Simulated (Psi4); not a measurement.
# C2H4Cl2 (1,1-dichloroethane) at wB97X-V/cc-pVDZ

What is the vertical ionisation energy of C2H4Cl2 (1,1-dichloroethane) at wB97X-V/cc-pVDZ? Input form: a Python script.

The results are computed with Psi4 1.11.

1 further run of the same task is left out (set aside as unsound or not needed).

**Measured values to compare with.**

NIST CCCBDB quotes, for the gas: dipole moment 2.06 D.

How close the calculation comes is told below.

## (1) Starting point

C2H4Cl2 has 8 atoms, charge 0, and is taken as a singlet. SMILES: `CC(Cl)Cl`. The coordinates come from a PBE0-D4/def2-TZVP relaxation.

Bond lengths: C1–C2 1.504 Å, C2–Cl3 1.777 Å, C2–Cl4 1.777 Å, C1–H5 1.090 Å, C1–H6 1.091 Å, C1–H7 1.091 Å, C2–H8 1.087 Å. Some angles: C1–C2–Cl3 110.8°, C1–C2–Cl4 110.8°, Cl3–C2–Cl4 110.4°, C1–C2–H8 112.5°, Cl3–C2–H8 106.0°, Cl4–C2–H8 106.0°, C2–C1–H5 110.4°, C2–C1–H6 109.6°, C2–C1–H7 109.6°, H5–C1–H6 109.0°.

## (2) A single-point energy at wB97X-V/cc-pVDZ

The input, c2h4cl2.xyz:

```xyz
8
C2H4Cl2
C      0.213020     0.798120    -0.002120
C     -0.185930    -0.645420     0.131760
Cl     1.107800    -1.715690    -0.450970
Cl    -1.697540    -0.967710    -0.745710
H      0.389570     1.047800    -1.048450
H     -0.583060     1.435840     0.385990
H      1.127130     0.979860     0.565730
H     -0.370980    -0.932790     1.163760
```

The input, run.py:

```python
import psi4

psi4.set_memory(2200000000)
psi4.set_num_threads(1)
psi4.set_output_file('c2h4cl2.out', False)

with open('c2h4cl2.xyz') as f:
    atoms = ''.join(f.readlines()[2:])
molecule = psi4.geometry('0 1\n' + atoms + 'symmetry c1')

options = {'basis': 'cc-pVDZ', 'puream': True, 'e_convergence': 1e-09, 'd_convergence': 1e-08, 'scf_type': 'pk', 'dft_radial_points': 99, 'dft_spherical_points': 590}
psi4.set_options(options)

e_tot = psi4.energy("wb97x-v")
print('E =', round(e_tot, 9))
for k, v in sorted(psi4.core.scalar_variables().items()):
    print(f'{k:45s} {v:18.10f}')
```

Launch:

```bash
python run.py
```

c2h4cl2.out:

```text
[...]
  Running in c1 symmetry.
[...]
  Nuclear repulsion =  209.822857765772625
[...]
  Multiplicity = 1
[...]
  Nalpha       = 25
  Nbeta        = 25
[...]
    Number of basis functions: 84
[...]
   @RKS iter   1:  -998.79602952321636   -1.67249e-01   4.55594e-03 ADIIS/DIIS
[...]
   @RKS iter  11:  -998.87533011291225   -5.79803e-12   6.00495e-09 DIIS
[...]
    Orbital Energies [Eh]
    ---------------------
    Doubly Occupied:
       1A   -101.530881     2A   -101.530881     3A    -10.407630
       4A    -10.304102     5A     -9.560710     6A     -9.560667
       7A     -7.316485     8A     -7.316484     9A     -7.305837
      10A     -7.305836    11A     -7.305589    12A     -7.305588
      13A     -1.046906    14A     -0.951045    15A     -0.880986
      16A     -0.739670    17A     -0.610061    18A     -0.582297
      19A     -0.552816    20A     -0.502645    21A     -0.497430
      22A     -0.430136    23A     -0.424614    24A     -0.405049
      25A     -0.402825
[...]
  @RKS Final Energy:  -998.87533011291225
   => Energetics <=
    Nuclear Repulsion Energy =            209.8228577657726248
    One-Electron Energy =               -1793.1920138546597627
    Two-Electron Energy =                 635.4056994156120481
    DFT Exchange-Correlation Energy =     -51.1134382705358377
    Empirical Dispersion Energy =           0.0000000000000000
    VV10 Nonlocal Energy =                  0.2015648308987631
    Total Energy =                       -998.8753301129122519
[...]
 Multipole Moments:
 ------------------------------------------------------------------------------------
     Multipole            Electronic (a.u.)      Nuclear  (a.u.)        Total (a.u.)
 ------------------------------------------------------------------------------------
 L = 1.  Multiply by 2.5417464519 to convert [e a0] to [Debye]
 Dipole X            :         -1.3378774            1.4538219            0.1159445
 Dipole Y            :         -5.9413632            6.5811276            0.6397644
 Dipole Z            :         -2.3439104            2.8639390            0.5200287
 Magnitude           :                                                    0.8325691
[...]
```

On the terminal:

```text
E = -998.875330113
CURRENT ENERGY                                   -998.8753301129
CURRENT REFERENCE ENERGY                         -998.8753301129
DD SOLVATION ENERGY                                 0.0000000000
DFT FUNCTIONAL TOTAL ENERGY                      -998.8753301129
DFT TOTAL ENERGY                                 -998.8753301129
DFT VV10 ENERGY                                     0.2015648309
DFT XC ENERGY                                     -51.1134382705
GRID ELECTRONS ALPHA                               25.0000001548
GRID ELECTRONS BETA                                25.0000001548
GRID ELECTRONS TOTAL                               50.0000003096
NUCLEAR REPULSION ENERGY                          209.8228577658
ONE-ELECTRON ENERGY                             -1793.1920138547
PCM POLARIZATION ENERGY                             0.0000000000
PE ENERGY                                           0.0000000000
SCF ITERATION ENERGY                             -998.8753301129
SCF ITERATIONS                                     11.0000000000
SCF TOTAL ENERGY                                 -998.8753301129
TWO-ELECTRON ENERGY                               635.4056994156
XC GRID RADIAL POINTS                              99.0000000000
XC GRID SPHERICAL POINTS                          590.0000000000
XC GRID TOTAL POINTS                           434258.0000000000
```

It took 2.2 min on 1 thread of AMD EPYC 7R43 (Zen 3), shared host; peak memory 1.5 GiB.

## (3) The doublet cation at the same level

The input, job.py:

```python
import psi4

psi4.set_memory('2200 MB')
psi4.set_num_threads(1)
psi4.set_output_file('run.log', False)

geom = psi4.geometry("""
1 2
C
C 1 1.503627
Cl 2 1.777298 1 110.84227
Cl 2 1.777298 1 110.84208 3 -122.91601
H 1 1.090099 2 110.3849 4 -61.4606
H 1 1.091357 5 109.00453 2 -120.45437
H 1 1.091366 5 109.00346 6 -119.09256
H 2 1.087129 1 112.54827 5 179.99766
symmetry c1
""")

psi4.set_options({
    'basis': 'cc-pVDZ',
    'reference': 'uks',
    'puream': True,
    'e_convergence': 1e-09,
    'd_convergence': 1e-08,
    'scf_type': 'pk',
    'dft_radial_points': 99,
    'dft_spherical_points': 590,
    'maxiter': 100,
})

energy_value, wavefunction = psi4.energy('wb97x-v', return_wfn=True)
print('E =', round(energy_value, 9))
```

Launch:

```bash
python job.py
```

run.log:

```text
[...]
  Running in c1 symmetry.
[...]
  Nuclear repulsion =  209.822871830091458
[...]
  Multiplicity = 2
[...]
  Nalpha       = 25
  Nbeta        = 24
[...]
    Number of basis functions: 84
[...]
   @UKS iter   1:  -998.37731101810516    2.51470e-01   4.62248e-03 ADIIS/DIIS
[...]
   @UKS iter  18:  -998.46241290258854   -2.50111e-12   5.91645e-09 DIIS
[...]
   @S^2 Observed:                7.528454295E-01
[...]
    Orbital Energies [Eh]
    ---------------------
    Alpha Occupied:
       1A   -101.813719     2A   -101.813716     3A    -10.662091
       4A    -10.518128     5A     -9.841281     6A     -9.841235
       7A     -7.595088     8A     -7.595085     9A     -7.593476
      10A     -7.593472    11A     -7.583688    12A     -7.583685
      13A     -1.309268    14A     -1.221584    15A     -1.115704
      16A     -0.983122    17A     -0.855771    18A     -0.822227
      19A     -0.791724    20A     -0.724756    21A     -0.718390
      22A     -0.693356    23A     -0.681329    24A     -0.675107
      25A     -0.658265
    Alpha Virtual:
[...]
  @UKS Final Energy:  -998.46241290258854
   => Energetics <=
    Nuclear Repulsion Energy =            209.8228718300914579
    One-Electron Energy =               -1780.3688401191600406
    Two-Electron Energy =                 622.8034437484000136
    DFT Exchange-Correlation Energy =     -50.9188944490281585
    Empirical Dispersion Energy =           0.0000000000000000
    VV10 Nonlocal Energy =                  0.1990060871082881
    Total Energy =                       -998.4624129025885395
[...]
 Multipole Moments:
 ------------------------------------------------------------------------------------
     Multipole            Electronic (a.u.)      Nuclear  (a.u.)        Total (a.u.)
 ------------------------------------------------------------------------------------
 L = 1.  Multiply by 2.5417464519 to convert [e a0] to [Debye]
 Dipole X            :         -2.4682832            3.0480507            0.5797674
 Dipole Y            :         -1.3424624            1.6578260            0.3153636
 Dipole Z            :          5.8651293           -6.4488755           -0.5837462
 Magnitude           :                                                    0.8811039
[...]
```

On the terminal:

```text
E = -998.462412903
```

Wall time 4.9 min (1 thread of AMD EPYC 7R43 (Zen 3), shared host); peak memory 1.5 GiB.

## (4) Summary of results

Level: wB97X-V/cc-pVDZ.

| quantity | value |
| --- | --- |
| singlet C2H4Cl2: total energy | -998.87533 Eh |
| singlet C2H4Cl2: dipole moment | 2.12 D |
| singlet C2H4Cl2: HOMO energy | -10.96 eV |
| singlet C2H4Cl2: LUMO energy | 2.72 eV |
| singlet C2H4Cl2: HOMO–LUMO gap | 13.68 eV |
| doublet cation: total energy | -998.46241 Eh |
| doublet cation: HOMO energy (highest over α and β) | -16.92 eV |
| doublet cation: LUMO energy (lowest over α and β) | -11.45 eV |
| doublet cation: ⟨S²⟩ | 0.753 |
| vertical ionisation energy (to the doublet cation) | 11.236 eV |

Removing an electron at fixed nuclei costs 11.24 eV (259 kcal/mol). −ε(HOMO) before ionisation, 10.96 eV, is 0.27 eV below this ionisation energy. At wB97X-V/cc-pVDZ: The measured dipole moment is 2.06 D (NIST CCCBDB); the computed value is 0.06 D (2.7 %) too high.
